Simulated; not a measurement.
**CHSi (doublet): from Hartree-Fock to the top rungs at distance Si1–C2 = 3.058 Å, 6-31G**

Aim: climb from Hartree-Fock through coupled cluster and multireference methods for CHSi (doublet) at one geometry and basis, and see what each rung misses.

Program: an electronic-structure code, Gaussian basis. Level of theory: 6-31G, core rule «outside noble gas», up to 6 orbitals frozen. These are calculated values, not measurements.

The runs, in order: UHF; CCSD(T) on ROHF; CCSD(T) on UHF; BCCD(T) on ROHF; CISD; CCSDT(Q) on ROHF; CCSDT(Q) on UHF; CCSDTQ on ROHF; CASSCF and MRCISD+Q, 3 electrons in 3 orbitals; CASSCF and NEVPT2, 3 electrons in 3 orbitals; CASSCF and MRCISD+Q, 9 electrons in 9 orbitals; CASSCF and NEVPT2, 9 electrons in 9 orbitals; Full CI; Full CI in the symmetry of the determinant.

24 further runs of the same task are left out: 1 for a mislabelled method, 5 for a known fault of the program, 16 that didn't finish, 2 set aside as unsound or not needed.

### Step 1. The system

The geometry derives from a PBE0/def2-TZVP stationary point (not a proven minimum). One bond is set to the value named and the two fragments are kept rigid.

3 atoms, charge 0, spin multiplicity 2.

Atoms are counted from 1 here; the program's logs count them from 0.

Bond lengths: C2–H3 1.079 Å.

In the tables R marks a restricted open-shell determinant and U an unrestricted one; 'pair' is the active space of 3 electrons in 3 orbitals; 'valence' is the active space of 9 electrons in 9 orbitals; energies count from the table's Hartree-Fock row.

### Step 2. UHF

Input file in.yaml:

```yaml
crystal:
  periodic: [false, false, false]
  atoms:
    - {symbol: Si, position_ang: [0.000000, 0.000000, 2.398474]}
    - {symbol: C, position_ang: [0.000000, 0.000000, -0.659526]}
    - {symbol: H, position_ang: [0.000000, 0.000000, -1.738949]}
basis:
  gaussian: {orbitals: 6-31G}
magnetization: {spin_polarized: true, initial_magnetization: 1}
hamiltonian: {xc: hf}
output: {orbitals: {seedname: orbitals}}
```

Started as:

```sh
$ dft run in.yaml --threads 1 --pin off --events-out ev --progress --plain --max-ram 2393MiB
```

Output:

```text
Functional definition: HF
  name "HF"
  cite "Fock, Z. Phys. 61, 126 (1930) doi:10.1007/BF01340294"
  parent pbe
  exchange = exact_x
  correlation = 0
299 factors; integrals over basis functions are off by at most 3.1e-4 eV
mean field evaluation 1: about -8887.1557 eV, gradient 2.7e1 eV
mean field evaluation 2: about -8887.1560 eV, gradient 2.7e1 eV
mean field evaluation 4: about -8896.3785 eV, gradient 5.2e0 eV
mean field evaluation 8: about -8899.6270 eV, gradient 2.9e0 eV
mean field evaluation 16: about -8901.0749 eV, gradient 4.2e-4 eV
mean field evaluation 32: about -8899.8146 eV, gradient 6.6e0 eV
mean field evaluation 64: about -8900.7561 eV, gradient 1.4e0 eV
mean field evaluation 96: about -8898.9782 eV, gradient 3.2e0 eV
mean field evaluation 128: about -8899.3897 eV, gradient 4.0e-1 eV
mean field evaluation 160: about -8900.8151 eV, gradient 2.1e0 eV
mean field -8901.07488477 eV, -327.1084686499 hartree, gradient 1.9e-5 eV, S^2 2.560069; 9 other end points of the search recorded, 0 dependent functions left out
reference -8901.07488477 eV, -327.1084686499 hartree; 11, 10 occupied and 13, 14 virtual orbitals, 299 factors
Total energy: -8901.07488477 eV, -327.1084686499 hartree
```

Wall time 0.51 s (1 thread of Intel Xeon Platinum 8488C, shared host).

From the report: ⟨S²⟩ of the determinant 2.560 (pure doublet: 0.75). The determinant is far from a pure spin state, so its energy mixes those of several spin states (harmless only where they are near-degenerate, as at dissociation).

### Step 3. CCSD(T) on ROHF

in.yaml, as its differences from that of step 2:

```diff
@@ -8,4 +8,4 @@
   gaussian: {orbitals: 6-31G}
-magnetization: {spin_polarized: true, initial_magnetization: 1}
-hamiltonian: {xc: hf}
-output: {orbitals: {seedname: orbitals}}
+magnetization: {spin_polarized: false, initial_magnetization: 1}
+correlation: {method: ccsd_t, electrons: outside_noble_gas}
+output: {forces: true}
```

Same command.

Output (excerpt; [...] marks lines left out):

```text
Functional definition: HF
  name "HF"
  cite "Fock, Z. Phys. 61, 126 (1930) doi:10.1007/BF01340294"
  parent pbe
[...]
299 factors; integrals over basis functions are off by at most 3.1e-4 eV
[...]
mean field -8899.05975111 eV, -327.0344138539 hartree, gradient 7.5e-7 eV, S^2 0.750000; 16 other end points of the search recorded, 0 dependent functions left out
[...]
determinant -8899.05975111 eV, -327.0344138539 hartree, with singles and doubles -8902.03684211 eV, -327.1438199304 hartree
determinant -8898.89713482 eV, -327.0284378155 hartree, with singles and doubles -8901.78000373 eV, -327.1343812939 hartree
determinant -8897.62382618 eV, -326.9816445862 hartree, with singles and doubles -8900.45547875 eV, -327.0857058988 hartree
determinant -8897.61963849 eV, -326.9814906912 hartree, with singles and doubles -8902.10800640 eV, -327.1464351696 hartree
[...]
6 core orbitals not correlated: weight in the atoms' cores, before any rotation towards them, 1.000 or more for the frozen orbitals, at most 0.000 for the correlated occupied ones
reference -8897.61963849 eV, -326.9814906912 hartree; 5, 4 occupied and 13, 14 virtual orbitals, 299 factors
second order -3.63120768 eV of doubles, -0.00819344 eV of singles
cycle   1  -3.61683045 eV  change   -7.2e-1 eV  update   1.6e-1
[...]
cycle  43  -5.35121229 eV  change    4.3e-7 eV  update   2.8e-7
perturbative correction -0.16348033 eV, -0.0060077912 hartree
WARN: these amplitudes may be one of several solutions (largest doubles amplitude 0.23, level shift 3.49 eV)
[...]
Total energy: -8903.13433110 eV, -327.1841519067 hartree
Atom 0 at     0.000000     0.000000     2.398474 Å, force    -0.000000     0.000000    -1.124703 eV/Å
Atom 1 at     0.000000     0.000000    -0.659526 Å, force    -0.000000    -0.000000     2.889248 eV/Å
Atom 2 at     0.000000     0.000000    -1.738949 Å, force     0.000000    -0.000000    -1.764545 eV/Å
Dipole moment:     0.000000    -0.000000    -0.448559 e Å
```

Wall time 4 s (1 thread of Intel Xeon Platinum 8488C, shared host).

From the report: correlation -5.5147 eV; T1 0.278; largest double amplitude 0.23. The report flags that the cluster equations may have other roots.

### Step 4. CCSD(T) on UHF

in.yaml, as its differences from that of step 3:

```diff
@@ -8,3 +8,3 @@
   gaussian: {orbitals: 6-31G}
-magnetization: {spin_polarized: false, initial_magnetization: 1}
+magnetization: {spin_polarized: true, initial_magnetization: 1}
 correlation: {method: ccsd_t, electrons: outside_noble_gas}
```

Same command.

Output (excerpt; [...] marks lines left out):

```text
Functional definition: HF
  name "HF"
  cite "Fock, Z. Phys. 61, 126 (1930) doi:10.1007/BF01340294"
  parent pbe
[...]
299 factors; integrals over basis functions are off by at most 3.1e-4 eV
[...]
mean field -8901.07488477 eV, -327.1084686499 hartree, gradient 1.4e-6 eV, S^2 2.560069; 27 other end points of the search recorded, 0 dependent functions left out
determinant -8901.07488477 eV, -327.1084686499 hartree, with singles and doubles -8903.21875188 eV, -327.1872543132 hartree
determinant -8900.79875729 eV, -327.0983211525 hartree, with singles and doubles -8902.63588065 eV, -327.1658341906 hartree
determinant -8900.64871216 eV, -327.0928070957 hartree, with singles and doubles -8903.03894702 eV, -327.1806466064 hartree
determinant -8900.62088613 eV, -327.0917845079 hartree, with singles and doubles -8903.06258429 eV, -327.1815152601 hartree
[...]
6 core orbitals not correlated: weight in the atoms' cores, before any rotation towards them, 1.000 or more for the frozen orbitals, at most 0.000 for the correlated occupied ones
reference -8901.07488477 eV, -327.1084686499 hartree; 5, 4 occupied and 13, 14 virtual orbitals, 299 factors
second order -1.42399996 eV of doubles, -0.00000000 eV of singles
cycle   1  -2.20776298 eV  change    8.6e-7 eV  update   5.2e-6
[...]
cycle  12  -2.20775298 eV  change    1.3e-7 eV  update   1.6e-7
perturbative correction -0.06643656 eV, -0.0024414984 hartree
[...]
Total energy: -8903.34907430 eV, -327.1920435739 hartree
Atom 0 at     0.000000     0.000000     2.398474 Å, force     0.000000    -0.000000    -1.774785 eV/Å
Atom 1 at     0.000000     0.000000    -0.659526 Å, force    -0.000000    -0.000000     2.482777 eV/Å
Atom 2 at     0.000000     0.000000    -1.738949 Å, force    -0.000000     0.000000    -0.707992 eV/Å
Dipole moment:    -0.000000     0.000000     0.324138 e Å
```

Wall time 3.3 s (1 thread of Intel Xeon Platinum 8488C, shared host).

From the report: ⟨S²⟩ of the determinant 2.560 (pure doublet: 0.75); correlation -2.2742 eV; T1 0.060; largest double amplitude 0.13. The determinant is far from a pure spin state, so its energy mixes those of several spin states (harmless only where they are near-degenerate, as at dissociation).

### Step 5. BCCD(T) on ROHF

in.yaml, as its differences from that of step 4:

```diff
@@ -8,4 +8,3 @@
   gaussian: {orbitals: 6-31G}
-magnetization: {spin_polarized: true, initial_magnetization: 1}
-correlation: {method: ccsd_t, electrons: outside_noble_gas}
-output: {forces: true}
+magnetization: {spin_polarized: false, initial_magnetization: 1}
+correlation: {method: bccd_t, electrons: outside_noble_gas}
```

Launched as before.

Output (excerpt; [...] marks lines left out):

```text
Functional definition: HF
  name "HF"
  cite "Fock, Z. Phys. 61, 126 (1930) doi:10.1007/BF01340294"
  parent pbe
[...]
299 factors; integrals over basis functions are off by at most 3.1e-4 eV
[...]
mean field -8899.05975111 eV, -327.0344138539 hartree, gradient 7.5e-7 eV, S^2 0.750000; 16 other end points of the search recorded, 0 dependent functions left out
[...]
determinant -8899.05975111 eV, -327.0344138539 hartree, with singles and doubles -8902.03684211 eV, -327.1438199304 hartree
determinant -8898.89713482 eV, -327.0284378155 hartree, with singles and doubles -8901.78000373 eV, -327.1343812939 hartree
determinant -8897.62382618 eV, -326.9816445862 hartree, with singles and doubles -8900.45547875 eV, -327.0857058988 hartree
determinant -8897.61963849 eV, -326.9814906912 hartree, with singles and doubles -8902.10800640 eV, -327.1464351696 hartree
[...]
determinant -8897.61963849 eV, -326.9814906912 hartree, with singles and doubles -8902.97085159 eV, -327.1781441454 hartree
determinant -8892.56598684 eV, -326.7957724188 hartree, with singles and doubles -8902.58586466 eV, -327.1639961370 hartree
[...]
unrestricted determinant -8901.07488477 eV, -327.1084686499 hartree, S^2 2.5601
6 core orbitals not correlated: weight in the atoms' cores, before any rotation towards them, 1.000 or more for the frozen orbitals, at most 0.000 for the correlated occupied ones
reference -8897.61963849 eV, -326.9814906912 hartree; 5, 4 occupied and 13, 14 virtual orbitals, 299 factors
second order -3.63120768 eV of doubles, -0.00819344 eV of singles
cycle   1  -5.55879481 eV  change   -2.1e-1 eV  update   1.4e-1
[...]
cycle  31  -5.44140907 eV  change    2.2e-6 eV  update   3.3e-6
perturbative correction -0.05743521 eV, -0.0021107050 hartree
WARN: these amplitudes may be one of several solutions (largest doubles amplitude 0.09, level shift 3.49 eV)
Total energy: -8903.11848277 eV, -327.1835694913 hartree
```

Wall time 4 s (1 thread of Intel Xeon Platinum 8488C, shared host).

From the report: correlation -5.4988 eV; largest double amplitude 0.09. The report flags that the cluster equations may have other roots.

### Step 6. CISD

in.yaml, as its differences from that of step 5:

```diff
@@ -9,2 +9,2 @@
 magnetization: {spin_polarized: false, initial_magnetization: 1}
-correlation: {method: bccd_t, electrons: outside_noble_gas}
+correlation: {active_space: {ras: {orbitals: [4, 1, 13], electrons: 9, max_holes: 2, max_particles: 2}, fixed_orbitals: true}}
```

Launched as before.

Output (excerpt; [...] marks lines left out):

```text
Functional definition: HF
  name "HF"
  cite "Fock, Z. Phys. 61, 126 (1930) doi:10.1007/BF01340294"
  parent pbe
[...]
299 factors; integrals over basis functions are off by at most 3.1e-4 eV
[...]
mean field -8899.05975111 eV, -327.0344138539 hartree, gradient 1.8e-6 eV, S^2 0.750000; 18 other end points of the search recorded, 0 dependent functions left out
reference -8899.05975111 eV, -327.0344138539 hartree; 11, 10 occupied and 13, 14 virtual orbitals, 299 factors
state -8902.03494715 eV, -327.1437502917 hartree
Total energy: -8902.03494715 eV, -327.1437502917 hartree
```

Wall time 1 s (1 thread of Intel Xeon Platinum 8488C, shared host).

From the report: 2,264 determinants.

### Step 7. CCSDT(Q) on ROHF

in.yaml, as its differences from that of step 6:

```diff
@@ -9,2 +9,2 @@
 magnetization: {spin_polarized: false, initial_magnetization: 1}
-correlation: {active_space: {ras: {orbitals: [4, 1, 13], electrons: 9, max_holes: 2, max_particles: 2}, fixed_orbitals: true}}
+correlation: {method: ccsdt_q, electrons: outside_noble_gas}
```

The command is unchanged.

Output (excerpt; [...] marks lines left out):

```text
Functional definition: HF
  name "HF"
  cite "Fock, Z. Phys. 61, 126 (1930) doi:10.1007/BF01340294"
  parent pbe
[...]
493 factors; integrals over basis functions are off by at most 9.1e-8 eV
[...]
mean field -8899.05976088 eV, -327.0344142131 hartree, gradient 8.7e-7 eV, S^2 0.750000; 16 other end points of the search recorded, 0 dependent functions left out
[...]
determinant -8899.05976088 eV, -327.0344142131 hartree, with singles and doubles -8902.03685339 eV, -327.1438203448 hartree
determinant -8898.89715007 eV, -327.0284383759 hartree, with singles and doubles -8901.78000447 eV, -327.1343813211 hartree
determinant -8897.62383484 eV, -326.9816449042 hartree, with singles and doubles -8900.45547632 eV, -327.0857058095 hartree
determinant -8897.61963381 eV, -326.9814905192 hartree, with singles and doubles -8902.10799063 eV, -327.1464345903 hartree
[...]
determinant -8897.61963381 eV, -326.9814905192 hartree, with singles and doubles -8902.97085459 eV, -327.1781442557 hartree
determinant -8892.56604116 eV, -326.7957744150 hartree, with singles and doubles -8902.58588650 eV, -327.1639969393 hartree
unrestricted determinant -8901.07489143 eV, -327.1084688947 hartree, S^2 2.5601
6 core orbitals not correlated: weight in the atoms' cores, before any rotation towards them, 1.000 or more for the frozen orbitals, at most 0.000 for the correlated occupied ones
reference -8897.61963381 eV, -326.9814905192 hartree; 5, 4 occupied and 13, 14 virtual orbitals, 493 factors
second order -3.63124931 eV of doubles, -0.00819301 eV of singles
cycle   1  -3.61684320 eV  change   -7.2e-1 eV  update   1.7e-1
[...]
cycle 104  -5.57339497 eV  change   -6.3e-8 eV  update   1.3e-7
perturbative correction -0.16916581 eV, -0.0062167289 hartree
WARN: the results are in doubt because among natural orbitals full CI differs from the method by -0.083 eV
Total energy: -8903.36219458 eV, -327.1925257353 hartree
In doubt: among natural orbitals full CI differs from the method by -0.083 eV
```

Wall time 13 s (1 thread of Intel Xeon Platinum 8488C, shared host).

From the report: correlation -5.7426 eV; T1 0.284; largest double amplitude 0.41. The program marks this result as in doubt; its last lines say why.

### Step 8. CCSDT(Q) on UHF

in.yaml, as its differences from that of step 7:

```diff
@@ -8,3 +8,3 @@
   gaussian: {orbitals: 6-31G}
-magnetization: {spin_polarized: false, initial_magnetization: 1}
+magnetization: {spin_polarized: true, initial_magnetization: 1}
 correlation: {method: ccsdt_q, electrons: outside_noble_gas}
```

The command is unchanged.

Output (excerpt; [...] marks lines left out):

```text
Functional definition: HF
  name "HF"
  cite "Fock, Z. Phys. 61, 126 (1930) doi:10.1007/BF01340294"
  parent pbe
[...]
493 factors; integrals over basis functions are off by at most 9.1e-8 eV
[...]
mean field -8901.07489143 eV, -327.1084688947 hartree, gradient 1.4e-6 eV, S^2 2.560069; 28 other end points of the search recorded, 0 dependent functions left out
determinant -8901.07489143 eV, -327.1084688947 hartree, with singles and doubles -8903.21875303 eV, -327.1872543553 hartree
determinant -8900.79876344 eV, -327.0983213783 hartree, with singles and doubles -8902.63588460 eV, -327.1658343358 hartree
determinant -8900.64871479 eV, -327.0928071923 hartree, with singles and doubles -8903.03894391 eV, -327.1806464921 hartree
determinant -8900.62088517 eV, -327.0917844724 hartree, with singles and doubles -8903.06258160 eV, -327.1815151612 hartree
[...]
determinant -8900.05829328 eV, -327.0711096017 hartree, with singles and doubles -8902.88302689 eV, -327.1749166474 hartree
determinant -8900.03016711 eV, -327.0700759843 hartree, with singles and doubles -8902.88953542 eV, -327.1751558313 hartree
determinant -8899.39495600 eV, -327.0467324064 hartree, with singles and doubles -8903.10742319 eV, -327.1831630594 hartree
6 core orbitals not correlated: weight in the atoms' cores, before any rotation towards them, 1.000 or more for the frozen orbitals, at most 0.000 for the correlated occupied ones
reference -8901.07489143 eV, -327.1084688947 hartree; 5, 4 occupied and 13, 14 virtual orbitals, 493 factors
second order -1.42402840 eV of doubles, -0.00000000 eV of singles
cycle   1  -1.79498920 eV  change   -3.7e-1 eV  update   6.6e-2
[...]
cycle  67  -2.35422390 eV  change   -2.6e-7 eV  update   5.8e-7
perturbative correction -0.01630769 eV, -0.0005992967 hartree
Total energy: -8903.44542302 eV, -327.1955843239 hartree
```

Wall time 8 s (1 thread of Intel Xeon Platinum 8488C, shared host).

From the report: ⟨S²⟩ of the determinant 2.560 (pure doublet: 0.75); correlation -2.3705 eV; T1 0.085; largest double amplitude 0.22. The determinant is far from a pure spin state, so its energy mixes those of several spin states (harmless only where they are near-degenerate, as at dissociation).

### Step 9. CCSDTQ on ROHF

in.yaml, as its differences from that of step 8:

```diff
@@ -8,3 +8,3 @@
   gaussian: {orbitals: 6-31G}
-magnetization: {spin_polarized: true, initial_magnetization: 1}
-correlation: {method: ccsdt_q, electrons: outside_noble_gas}
+magnetization: {spin_polarized: false, initial_magnetization: 1}
+correlation: {method: ccsdtq, electrons: outside_noble_gas}
```

Launched as before.

Output:

```text
Functional definition: HF
  name "HF"
  cite "Fock, Z. Phys. 61, 126 (1930) doi:10.1007/BF01340294"
  parent pbe
  exchange = exact_x
  correlation = 0
493 factors; integrals over basis functions are off by at most 9.1e-8 eV
mean field evaluation 1: about -8887.2092 eV, gradient 3.6e1 eV
mean field evaluation 2: about -8887.2095 eV, gradient 3.6e1 eV
mean field evaluation 4: about -8894.7007 eV, gradient 2.4e1 eV
mean field evaluation 8: about -8897.5595 eV, gradient 3.0e0 eV
mean field evaluation 16: about -8897.6196 eV, gradient 8.6e-7 eV
mean field evaluation 32: about -8899.0598 eV, gradient 1.7e-3 eV
mean field evaluation 64: about -8898.7404 eV, gradient 2.1e0 eV
mean field evaluation 96: about -8898.8843 eV, gradient 1.4e0 eV
mean field evaluation 128: about -8898.8971 eV, gradient 3.6e-2 eV
mean field evaluation 160: about -8898.8971 eV, gradient 5.8e-2 eV
mean field evaluation 192: about -8899.0598 eV, gradient 8.7e-7 eV
mean field evaluation 224: about -8897.2160 eV, gradient 2.6e0 eV
mean field evaluation 256: about -8897.0532 eV, gradient 5.5e-1 eV
mean field evaluation 288: about -8897.0591 eV, gradient 5.8e-1 eV
mean field evaluation 320: about -8897.0602 eV, gradient 5.8e-1 eV
mean field evaluation 352: about -8898.8972 eV, gradient 5.2e-4 eV
mean field evaluation 384: about -8897.6238 eV, gradient 2.4e-2 eV
mean field evaluation 416: about -8892.2478 eV, gradient 1.1e1 eV
mean field evaluation 448: about -8898.8971 eV, gradient 4.0e-3 eV
mean field evaluation 480: about -8898.8255 eV, gradient 2.5e0 eV
mean field evaluation 512: about -8897.0100 eV, gradient 4.4e-1 eV
mean field evaluation 544: about -8897.0333 eV, gradient 5.0e-1 eV
mean field evaluation 576: about -8896.9592 eV, gradient 1.1e0 eV
mean field evaluation 608: about -8897.0583 eV, gradient 5.7e-1 eV
mean field evaluation 640: about -8896.9188 eV, gradient 1.6e0 eV
mean field evaluation 672: about -8897.0150 eV, gradient 3.8e-1 eV
mean field evaluation 704: about -8897.0164 eV, gradient 3.7e-1 eV
mean field -8899.05976088 eV, -327.0344142131 hartree, gradient 8.7e-7 eV, S^2 0.750000; 16 other end points of the search recorded, 0 dependent functions left out
[... 7 lines left out ...]
determinant -8899.05976088 eV, -327.0344142131 hartree, with singles and doubles -8902.03685339 eV, -327.1438203448 hartree
determinant -8898.89715007 eV, -327.0284383759 hartree, with singles and doubles -8901.78000447 eV, -327.1343813211 hartree
determinant -8897.62383484 eV, -326.9816449042 hartree, with singles and doubles -8900.45547632 eV, -327.0857058095 hartree
determinant -8897.61963381 eV, -326.9814905192 hartree, with singles and doubles -8902.10799063 eV, -327.1464345903 hartree
determinant -8892.56604116 eV, -326.7957744150 hartree, with singles and doubles -8899.95335112 eV, -327.0672530485 hartree
determinant -8899.05976088 eV, -327.0344142131 hartree, with singles and doubles -8901.77961073 eV, -327.1343668516 hartree
determinant -8898.89715007 eV, -327.0284383759 hartree, with singles and doubles -8901.84489469 eV, -327.1367659927 hartree
determinant -8897.61963381 eV, -326.9814905192 hartree, with singles and doubles -8902.97085459 eV, -327.1781442557 hartree
determinant -8892.56604116 eV, -326.7957744150 hartree, with singles and doubles -8902.58588650 eV, -327.1639969393 hartree
unrestricted determinant -8901.07489143 eV, -327.1084688947 hartree, S^2 2.5601
6 core orbitals not correlated: weight in the atoms' cores, before any rotation towards them, 1.000 or more for the frozen orbitals, at most 0.000 for the correlated occupied ones
[... 1 line left out ...]
second order -3.63124931 eV of doubles, -0.00819301 eV of singles
[... 299 lines left out ...]
the amplitudes didn't converge, or were refused; trying again from the screening CCSD amplitudes
[... 299 lines left out ...]
Error: not converged in 300 cycles: update norm 5.012e-3, energy change 9.222e-3 eV, smallest ratio of the change in the update to the step in singles and doubles: 1.2e-3
```

It took 8.9 min on 1 thread of Intel Xeon Platinum 8488C, shared host; peak memory 0.45 GiB.

The run did not converge; it gives no energy for the table.

(Part 1 of 2 ends here.)
